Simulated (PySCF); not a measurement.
# CH (SMILES [CH]): UB3LYP/def2-TZVPPD

Aim: the vertical doublet–quartet gap of CH at UB3LYP/def2-TZVPPD, from 2 runs. Input form: a Python script.

The calculation is run with PySCF 2.14.0.

9 further runs of the same task are left out: 1 that didn't finish, 8 set aside as unsound or not needed.

**What is known from experiment.**

**Q: What was measured, and how?**

A: Both sources treat gas-phase CH. One fits rovibronic lines from laboratory and stellar spectra together [1]. The other records the C²Σ⁺–X²Π bands by pulsed cavity ring-down spectroscopy in a supersonic acetylene/argon slit-jet plasma, and fits them jointly with earlier lines [2]. Uncertainties on the fitted constants are one standard deviation. Values are for ¹²CH unless ¹³CH is named.

**Q: How long is the bond?**

A: In the X²Π ground state the equilibrium length is 1.1198 Å [1]. It is 1.1037 Å in A²Δ and 1.1637 Å in B²Σ⁻ [1]; the last appears to rest on two fitted levels, v = 0 and 1.

For C²Σ⁺ the sources disagree: 1.12777 Å [1] against 1.115798 ± 0.000017 Å [2]. The second is consistent with the equilibrium rotational constant of 14.5634 ± 0.0004 cm⁻¹ [2]. The first is the length that follows from the v = 0 constant, so it appears to be an r₀ value listed as r_e, and the shorter length is the one to compare with a computed minimum.

**Q: What are the rotational constants of the individual levels?**

A: For v = 0 they are 14.19225 ± 0.00006 cm⁻¹ in X²Π, 14.57906 ± 0.00006 cm⁻¹ in A²Δ and 12.6403 ± 0.0002 cm⁻¹ in B²Σ⁻ [1]. Ground-state ¹³CH has 14.1084 ± 0.0001 cm⁻¹ [1].

For C²Σ⁺, v = 0, the two fits give 14.25572 ± 0.00009 cm⁻¹ [1] and 14.25556 ± 0.00004 cm⁻¹ [2], the latter from a larger set of lines. The constant falls to 13.5144 ± 0.0003 cm⁻¹ in v = 1 and 12.6058 ± 0.0004 cm⁻¹ in v = 2 [2].

**Q: What are the vibrational frequencies?**

A: The ground-state fundamental lies at 2732.979 ± 0.001 cm⁻¹, and at 2725.167 ± 0.002 cm⁻¹ in ¹³CH [1]. The harmonic frequency of the ground state is 2860.92 cm⁻¹ [1]. Anharmonicity thus lowers the fundamental by 128 cm⁻¹, and a harmonic calculation is to be set against the higher figure.

The harmonic frequency is 2923.38 cm⁻¹ in A²Δ [1]. In C²Σ⁺ it is 2853.17 cm⁻¹ [1] or 2853.42 ± 0.03 cm⁻¹ [2].

**Q: What are the electronic and dissociation energies?**

A: Measured between potential minima, A²Δ lies 23148.74 cm⁻¹ above the ground state [1]. C²Σ⁺ lies 31809.64 cm⁻¹ [1] or 31809.54 ± 0.01 cm⁻¹ [2] above it. The C–X origin between the v = 0 levels is at 31791.6484 ± 0.0006 cm⁻¹ [2].

The spin-orbit constant for v = 0 is 28.143 ± 0.008 cm⁻¹ in ground-state ¹³CH and −1.102 ± 0.001 cm⁻¹ in A²Δ of ¹²CH [1].

The ground-state well depth D_e is 29374 ± 10 cm⁻¹, quoted from earlier work [1]. The dissociation energy from the lowest level, D₀, is given as 27960 ± 10 cm⁻¹ [1]. The two differ by the zero-point energy and do not appear to be independent determinations.

Sources

[1] "CH in stellar atmospheres: an extensive linelist" (2014, arXiv:1410.4005)
[2] "Cavity Ring-down UV spectroscopy of the C$^2\Sigma^+$-X$^2\Pi$ electronic transition of CH" (2019, arXiv:1905.00251)

The runs below aren't set against these values.

## 1. The molecule

CH: 2 atoms, total charge 0, spin state doublet. As SMILES, `[CH]`. The shape is that of a GFN2-xTB optimisation.

Bond lengths: C1–H2 1.114 Å.

## 2. A single-point energy at UB3LYP/def2-TZVPPD

Input file run.py:

```python
# CH
from pyscf import gto, dft

mol = gto.M(
    atom='''
C      0.000000     0.000000     0.000000
H      0.000000     0.000000     2.105797
''',
    charge=0,
    basis='def2-tzvppd',
    unit='bohr',
    max_memory=1860,
    spin=1,
    verbose=3,
)

calc0 = dft.UKS(mol)
calc0.xc = 'b3lyp'
calc0.grids.level = 5
calc0.conv_tol = 1e-10
calc0.kernel()
if not calc0.converged:
    calc0 = calc0.newton().run(calc0.mo_coeff, calc0.mo_occ)

etot = calc0.e_tot
print('E = %.10f Eh' % etot)
```

Launch:

```console
OMP_NUM_THREADS=1 python run.py
```

What it wrote:

```text
WARN: HOMO -0.157829569354824 >= LUMO -0.157829569354815

converged SCF energy = -38.4977797421384  <S^2> = 0.75317513  2S+1 = 2.0031726
E = -38.4977797421 Eh
```

Wall time 3.6 s (1 thread of Arm Neoverse V1, shared host); peak memory 0.27 GiB.

## 3. The quartet at the same level

Input file geometry.xyz:

```xyz
2

C      0.000000     0.000000     0.000000
H      0.000000     0.000000     1.114340
```

Input file job.py:

```python
from pyscf import gto, dft

mol = gto.Mole()
mol.atom = 'geometry.xyz'
mol.basis = 'def2-tzvppd'
mol.max_memory = 1860
mol.spin = 3
mol.verbose = 3
mol.build()

myscf = dft.UKS(mol)
myscf.xc = 'b3lyp'
myscf.grids.level = 5
myscf.conv_tol = 1e-10
myscf.kernel()
if not myscf.converged:
    myscf = myscf.newton().run(myscf.mo_coeff, myscf.mo_occ)

e_tot = myscf.e_tot
print('E = %.10f Eh' % e_tot)
```

Launch:

```console
OMP_NUM_THREADS=1 python job.py
```

What it wrote:

```text
WARN: HOMO -0.157829556301722 >= LUMO -0.288650930833136

converged SCF energy = -38.4642209065109  <S^2> = 3.7517061  2S+1 = 4.000853
E = -38.4642209065 Eh
```

Run time: 3.9 s. Hardware: 1 thread of Arm Neoverse V1, shared host; peak memory 0.27 GiB.

## 4. Results

Level: UB3LYP/def2-TZVPPD.

```
                                        quantity         value
                           doublet: total energy  -38.49778 Eh
                          doublet: dipole moment        1.47 D
     doublet: HOMO energy (highest over α and β)      -7.14 eV
      doublet: LUMO energy (lowest over α and β)      -4.12 eV
                                   doublet: ⟨S²⟩         0.753
                           quartet: total energy  -38.46422 Eh
                          quartet: dipole moment        0.69 D
     quartet: HOMO energy (highest over α and β)      -7.14 eV
      quartet: LUMO energy (lowest over α and β)      -4.68 eV
                                   quartet: ⟨S²⟩         3.752
vertical energy of the quartet above the doublet      0.913 eV
```

**Reading.** At this shape the quartet lies 0.91 eV (88.1 kJ/mol) above the doublet.
